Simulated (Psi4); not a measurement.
# NO2 (nitrogen dioxide) at UCAM-B3LYP/cc-pVTZ

Aim: the energy change on altering one bond length of NO2 (nitrogen dioxide) at UCAM-B3LYP/cc-pVTZ, from 2 runs. 

Program for the calculation: Psi4 1.11.

4 further runs of the same task are left out: 4 that didn't finish.

**Measured values to compare with.**

NIST CCCBDB quotes, for the gas: dipole moment 0.32 D.

How close the calculation comes is told below.

**1. The structure to begin with**

NO2 has 3 atoms, charge 0, and is taken as a doublet. SMILES: `[O]N=O`. The coordinates come from a PBE0-D4/def2-TZVP relaxation.

Bond lengths: O1–N2 1.183 Å, N2–O3 1.183 Å. Angles: O1–N2–O3 134.8°.

**2. Energy and forces at UCAM-B3LYP/cc-pVTZ**

File no2.json:

```json
{
  "schema_name": "qcschema_input",
  "schema_version": 1,
  "molecule": {
    "schema_name": "qcschema_molecule",
    "schema_version": 2,
    "symbols": ["O", "N", "O"],
    "geometry": [0.39638895, -2.04504271, 0.00117163, -0.50166559, -0.0172154, -0.27569214, 0.10523885, 2.06225812, 0.27452051],
    "molecular_charge": 0,
    "molecular_multiplicity": 2,
    "fix_symmetry": "c1",
    "fix_com": true,
    "fix_orientation": true
  },
  "driver": "gradient",
  "model": {
    "method": "cam-b3lyp",
    "basis": "cc-pVTZ"
  },
  "keywords": {
    "reference": "uks",
    "puream": true,
    "e_convergence": 1e-09,
    "d_convergence": 1e-08,
    "scf_type": "pk",
    "dft_radial_points": 99,
    "dft_spherical_points": 590,
    "maxiter": 100
  }
}
```

Launch:

```sh
$ psi4 --qcschema no2.json -n 1 --memory 2200MB
```

stdout:

```text
Psi4 1.11 release

gradient() will perform analytic gradient computation.

   => Loading Basis Set <=

    Name: CC-PVTZ
    Role: ORBITAL
    Keyword: BASIS

         ---------------------------------------------------------
                                   SCF
                              UKS Reference
                        1 Threads,   2098 MiB Core
         ---------------------------------------------------------

  ==> Geometry <==

    Molecular point group: c1
    Full point group: C1

    Geometry (in Bohr), charge = 0, multiplicity = 2:

       Center              X                  Y                   Z               Mass
    ------------   -----------------  -----------------  -----------------  -----------------
         O            0.396388950000    -2.045042710000     0.001171630000    15.994914619570
         N           -0.501665590000    -0.017215400000    -0.275692140000    14.003074004430
         O            0.105238850000     2.062258120000     0.274520510000    15.994914619570

  Running in c1 symmetry.

  Rotational constants: A =      8.34342  B =      0.44202  C =      0.41978 [cm^-1]
  Rotational constants: A = 250129.38573  B =  13251.45146  C =  12584.73262 [MHz]
  Nuclear repulsion =   65.620562330016966

  Charge       = 0
  Multiplicity = 2
  Electrons    = 23
  Nalpha       = 12
  Nbeta        = 11

  ==> Algorithm <==

  SCF Algorithm Type is PK.
  DIIS enabled.
  MOM disabled.
  Fractional occupation disabled.
  Guess Type is SAD.
  Energy threshold   = 1.00e-09
  Density threshold  = 1.00e-08
  Integral threshold = 1.00e-12

  ==> Primary Basis <==

  Basis Set: CC-PVTZ
    Blend: CC-PVTZ
    Number of shells: 30
    Number of basis functions: 90
    Number of Cartesian functions: 105
    Spherical Harmonics?: true
    Max angular momentum: 3

  ==> DFT Potential <==

   => LibXC <=

    Version 7.1.2

   => Composite Functional: CAM-B3LYP <=

    CAM-B3LYP Hyb-GGA Exchange-Correlation Functional

    Deriv               =              1
    GGA                 =           TRUE
    Meta                =          FALSE

    Exchange Hybrid     =           TRUE
    MP2 Hybrid          =          FALSE

   => Exchange Functionals <=

    0.3500         Becke 88 [omega = 0.3300]
    0.4600   Short-range recipe for B88 functional - erf [omega = 0.3300]

   => Exact (HF) Exchange <=

    0.4600            HF,LR [omega = 0.3300]
    0.1900               HF

   => Correlation Functionals <=

    0.1900   Vosko, Wilk & Nusair (VWN5)
    0.8100   Lee, Yang & Parr

   => LibXC Density Thresholds  <==

    XC_HYB_GGA_XC_CAM_B3LYP:  1.00E-14

   => Molecular Quadrature <=

    Radial Scheme          =       TREUTLER
    Pruning Scheme         =           NONE
    Nuclear Scheme         =       TREUTLER

    Blocking Scheme        =         OCTREE
    BS radius alpha        =              1
    Pruning alpha          =              1
    Radial Points          =             99
    Spherical Points       =            590
    Total Points           =         165702
    Total Blocks           =           1275
    Max Points             =            256
    Max Functions          =             90
    Weights Tolerance      =       1.00E-15

  ==> Integral Setup <==

  Using in-core PK algorithm.
   Calculation information:
      Number of atoms:                   3
      Number of AO shells:              30
      Number of primitives:             78
      Number of atomic orbitals:       105
      Number of basis functions:        90

      Integral cutoff                 1.00e-12
      Number of threads:                 1

  Performing in-core PK
  Using 25159680 doubles for integral storage.
  We computed 108255 shell quartets total.
  Whereas there are 108345 unique shell quartets.

  Computing range-separated integrals for PK
  We computed 108255 wK shell quartets total.
  Whereas there are 108345 wK unique shell quartets.

  ==> DiskJK: Disk-Based J/K Matrices <==

    J tasked:                  Yes
    K tasked:                  Yes
    wK tasked:                 Yes
    Omega:               3.300E-01
    Memory [MiB]:             1188
    Schwarz Cutoff:          1E-12

  Cached 100.0% of DFT collocation blocks in 0.376 [GiB].

  Minimum eigenvalue in the overlap matrix is 2.3291767366E-03.
  Reciprocal condition number of the overlap matrix is 5.2138241688E-04.
    Using symmetric orthogonalization.

  ==> Pre-Iterations <==

  SCF Guess: Superposition of Atomic Densities via on-the-fly atomic UHF (no occupation information).

   -------------------------
    Irrep   Nso     Nmo
   -------------------------
     A         90      90
   -------------------------
    Total      90      90
   -------------------------

  ==> Iterations <==

                        Total Energy        Delta E     RMS |[F,P]|

   @UKS iter SAD:  -204.77328945654267   -2.04773e+02   0.00000e+00
   @UKS iter   1:  -204.99566637849750   -2.22377e-01   5.99869e-03 DIIS/ADIIS
   @UKS iter   2:  -204.90093619725528    9.47302e-02   8.66640e-03 DIIS/ADIIS
   @UKS iter   3:  -205.08519582853253   -1.84260e-01   5.93276e-04 DIIS/ADIIS
   @UKS iter   4:  -205.08610537013811   -9.09542e-04   1.48595e-04 DIIS/ADIIS
   @UKS iter   5:  -205.08617974115018   -7.43710e-05   3.33813e-05 DIIS
   @UKS iter   6:  -205.08618463803009   -4.89688e-06   6.73715e-06 DIIS
   @UKS iter   7:  -205.08618507766568   -4.39636e-07   2.26081e-06 DIIS
   @UKS iter   8:  -205.08618510496623   -2.73006e-08   1.62661e-06 DIIS
   @UKS iter   9:  -205.08618511169394   -6.72770e-09   1.02490e-06 DIIS
   @UKS iter  10:  -205.08618511571802   -4.02409e-09   1.04360e-07 DIIS
   @UKS iter  11:  -205.08618511587366   -1.55637e-10   1.66709e-08 DIIS
   @UKS iter  12:  -205.08618511587764   -3.97904e-12   5.30890e-09 DIIS
  Energy and wave function converged.

  ==> Post-Iterations <==

   Electrons on quadrature grid:
      Nalpha   =   11.9999999906 ; deviation = -9.388e-09
      Nbeta    =   10.9999999855 ; deviation = -1.453e-08
      Ntotal   =   22.9999999761 ; deviation = -2.392e-08

   @Spin Contamination Metric:   4.160026826E-03
   @S^2 Expected:                7.500000000E-01
   @S^2 Observed:                7.541600268E-01
   @S   Expected:                5.000000000E-01
   @S   Observed:                5.000000000E-01

    Orbital Energies [Eh]
    ---------------------

    Alpha Occupied:

       1A    -19.315286     2A    -19.315268     3A    -14.646078
       4A     -1.383346     5A     -1.232216     6A     -0.755920
       7A     -0.666330     8A     -0.655381     9A     -0.652280
      10A     -0.459352    11A     -0.448074    12A     -0.356413

    Alpha Virtual:

      13A     -0.030635    14A      0.253020    15A      0.337849
      16A      0.438297    17A      0.447226    18A      0.447431
      19A      0.533489    20A      0.590110    21A      0.635421
      22A      0.638565    23A      0.666034    24A      0.701625
      25A      0.705505    26A      0.970692    27A      0.971708
      28A      1.136927    29A      1.337191    30A      1.355506
      31A      1.386166    32A      1.508743    33A      1.540042
      34A      1.623822    35A      1.645531    36A      1.791166
      37A      2.015985    38A      2.105116    39A      2.217692
      40A      2.243082    41A      2.249160    42A      2.409024
      43A      2.866679    44A      2.916458    45A      3.238389
      46A      3.605162    47A      3.637251    48A      3.646962
      49A      3.732109    50A      3.754213    51A      3.760751
      52A      3.891872    53A      3.976763    54A      3.989162
      55A      4.215660    56A      4.327450    57A      4.348431
      58A      4.402667    59A      4.492328    60A      4.546351
      61A      4.635198    62A      4.699027    63A      5.099779
      64A      5.118801    65A      5.121348    66A      5.145000
      67A      5.151995    68A      5.459312    69A      5.537820
      70A      5.582510    71A      5.600211    72A      5.994549
      73A      6.213725    74A      6.215270    75A      6.258717
      76A      6.272396    77A      6.379242    78A      6.469820
      79A      6.543514    80A      6.574221    81A      6.608374
      82A      6.904245    83A      6.919219    84A      6.932591
      85A      7.086912    86A      7.278747    87A      7.609100
      88A      7.722210    89A     12.158232    90A     13.740881

    Beta Occupied:

       1A    -19.306254     2A    -19.306220     3A    -14.634483
       4A     -1.364630     5A     -1.211158     6A     -0.719166
       7A     -0.644035     8A     -0.628098     9A     -0.617861
      10A     -0.441344    11A     -0.412712

    Beta Virtual:

      12A     -0.086923    13A     -0.013343    14A      0.263332
      15A      0.348909    16A      0.452201    17A      0.452440
      18A      0.470797    19A      0.539430    20A      0.595267
      21A      0.641172    22A      0.662049    23A      0.681313
      24A      0.706501    25A      0.718541    26A      0.986788
      27A      0.987346    28A      1.141576    29A      1.346767
      30A      1.364664    31A      1.398183    32A      1.516094
      33A      1.563356    34A      1.644228    35A      1.655465
      36A      1.805147    37A      2.020788    38A      2.120469
      39A      2.235288    40A      2.253839    41A      2.268947
      42A      2.431438    43A      2.877967    44A      2.955485
      45A      3.243550    46A      3.613497    47A      3.644614
      48A      3.676378    49A      3.757941    50A      3.779874
      51A      3.786149    52A      3.913263    53A      3.993495
      54A      3.995166    55A      4.242324    56A      4.340451
      57A      4.366802    58A      4.438529    59A      4.517660
      60A      4.562060    61A      4.650854    62A      4.732319
      63A      5.112991    64A      5.131522    65A      5.133224
      66A      5.164309    67A      5.170818    68A      5.481049
      69A      5.546084    70A      5.593330    71A      5.619269
      72A      6.025209    73A      6.230881    74A      6.238657
      75A      6.288461    76A      6.298585    77A      6.395087
      78A      6.490501    79A      6.562006    80A      6.602477
      81A      6.615393    82A      6.911562    83A      6.935467
      84A      6.946485    85A      7.097804    86A      7.299987
      87A      7.632476    88A      7.738377    89A     12.172712
      90A     13.756330

    Final Occupation by Irrep:
              A
    DOCC [    11 ]
    SOCC [     1 ]
    NA   [    12 ]
    NB   [    11 ]

  @UKS Final Energy:  -205.08618511587764

   => Energetics <=

    Nuclear Repulsion Energy =             65.6205623300169663
    One-Electron Energy =                -410.0707170312106200
    Two-Electron Energy =                 157.0699032182090775
    DFT Exchange-Correlation Energy =     -17.7059336328930712
    Empirical Dispersion Energy =           0.0000000000000000
    VV10 Nonlocal Energy =                  0.0000000000000000
    Total Energy =                       -205.0861851158776403

  UHF NO Occupations:
  HONO-2 :   10  A 1.9993961
  HONO-1 :   11  A 1.9988313
  HONO-0 :   12  A 1.0000000
  LUNO+0 :   13  A 0.0011687
  LUNO+1 :   14  A 0.0006039
  LUNO+2 :   15  A 0.0001515
  LUNO+3 :   16  A 0.0000766

Computation Completed

Properties will be evaluated at   0.000000,   0.000000,   0.000000 [a0]

Properties computed using the SCF density matrix

 Multipole Moments:

 ------------------------------------------------------------------------------------
     Multipole            Electronic (a.u.)      Nuclear  (a.u.)        Total (a.u.)
 ------------------------------------------------------------------------------------

 L = 1.  Multiply by 2.5417464519 to convert [e a0] to [Debye]
 Dipole X            :         -0.6304209            0.5013633           -0.1290576
 Dipole Y            :         -0.0216532            0.0172155           -0.0044377
 Dipole Z            :         -0.3466189            0.2756921           -0.0709268
 Magnitude           :                                                    0.1473301

 ------------------------------------------------------------------------------------

	total time  =         19 seconds =       0.32 minutes

         ------------------------------------------------------------
                                   SCF GRAD
         ------------------------------------------------------------

  ==> Geometry <==

    Molecular point group: c1
    Full point group: C1

    Geometry (in Bohr), charge = 0, multiplicity = 2:

       Center              X                  Y                   Z               Mass
    ------------   -----------------  -----------------  -----------------  -----------------
         O            0.396388950000    -2.045042710000     0.001171630000    15.994914619570
         N           -0.501665590000    -0.017215400000    -0.275692140000    14.003074004430
         O            0.105238850000     2.062258120000     0.274520510000    15.994914619570

  Nuclear repulsion =   65.620562330016966

  ==> Basis Set <==

  Basis Set: CC-PVTZ
    Blend: CC-PVTZ
    Number of shells: 30
    Number of basis functions: 90
    Number of Cartesian functions: 105
    Spherical Harmonics?: true
    Max angular momentum: 3

  ==> DirectJKGrad: Integral-Direct SCF Gradients <==

    Gradient:                    1
    J tasked:                  Yes
    K tasked:                  Yes
    wK tasked:                 Yes
    Omega:               3.300E-01
    Integrals threads:           1
    Schwarz Cutoff:          1E-12

  ==> DFT Potential <==

   => LibXC <=

    Version 7.1.2

   => Composite Functional: CAM-B3LYP <=

    CAM-B3LYP Hyb-GGA Exchange-Correlation Functional

    Deriv               =              1
    GGA                 =           TRUE
    Meta                =          FALSE

    Exchange Hybrid     =           TRUE
    MP2 Hybrid          =          FALSE

   => Exchange Functionals <=

    0.3500         Becke 88 [omega = 0.3300]
    0.4600   Short-range recipe for B88 functional - erf [omega = 0.3300]

   => Exact (HF) Exchange <=

    0.4600            HF,LR [omega = 0.3300]
    0.1900               HF

   => Correlation Functionals <=

    0.1900   Vosko, Wilk & Nusair (VWN5)
    0.8100   Lee, Yang & Parr

   => LibXC Density Thresholds  <==

    XC_HYB_GGA_XC_CAM_B3LYP:  1.00E-14

   => Molecular Quadrature <=

    Radial Scheme          =       TREUTLER
    Pruning Scheme         =           NONE
    Nuclear Scheme         =       TREUTLER

    Blocking Scheme        =         OCTREE
    BS radius alpha        =              1
    Pruning alpha          =              1
    Radial Points          =             99
    Spherical Points       =            590
    Total Points           =         165702
    Total Blocks           =           1275
    Max Points             =            256
    Max Functions          =             90
    Weights Tolerance      =       1.00E-15

  -Total Gradient:
     Atom            X                  Y                   Z
    ------   -----------------  -----------------  -----------------
       1       -0.001143286289     0.001322693463    -0.000484966505
       2        0.002093072989     0.000066795892     0.001149754998
       3       -0.000949187906    -0.001389468878    -0.000664459423

	total time  =         13 seconds =       0.22 minutes

    Psi4 run time: 0:00:31.66
```

The result, in JSON:

```text
{
 "driver": "gradient",
 "model": {
  "method": "cam-b3lyp",
  "basis": "cc-pVTZ"
 },
 "success": true,
 "return_result": [-0.0011432862889078355, 0.0013226934626648368, -0.0004849665050643548, 0.0020930729889048205, 6.679589227300865e-05, 0.0011497549983369992, -0.0009491879056728048, -0.0013894688778203212, -0.0006644594229966022],
 "properties": {
  "calcinfo_nbasis": 90,
  "calcinfo_nmo": 90,
  "calcinfo_nalpha": 12,
  "calcinfo_nbeta": 11,
  "calcinfo_natom": 3,
  "nuclear_repulsion_energy": 65.62056233001697,
  "return_energy": -205.08618511587764,
  "return_gradient": [-0.0011432862889078355, 0.0013226934626648368, -0.0004849665050643548, 0.0020930729889048205, 6.679589227300865e-05, 0.0011497549983369992, -0.0009491879056728048, -0.0013894688778203212, -0.0006644594229966022],
  "scf_one_electron_energy": -410.0707170312106,
  "scf_two_electron_energy": 157.06990321820908,
  "scf_xc_energy": -17.70593363289307,
  "scf_dipole_moment": [-0.12905761201366006, -0.004437697878050512, -0.07092678287737736],
  "scf_total_energy": -205.08618511587764,
  "scf_total_gradient": [-0.0011432862889078355, 0.0013226934626648368, -0.0004849665050643548, 0.0020930729889048205, 6.679589227300865e-05, 0.0011497549983369992, -0.0009491879056728048, -0.0013894688778203212, -0.0006644594229966022],
  "scf_iterations": 12
 }
}
```

It took 33 s on 1 thread of Intel Xeon Platinum 8259CL at 2.50GHz (Skylake/Cascade Lake), shared host; peak memory 0.8 GiB.

(Part 1 of 2 ends here.)
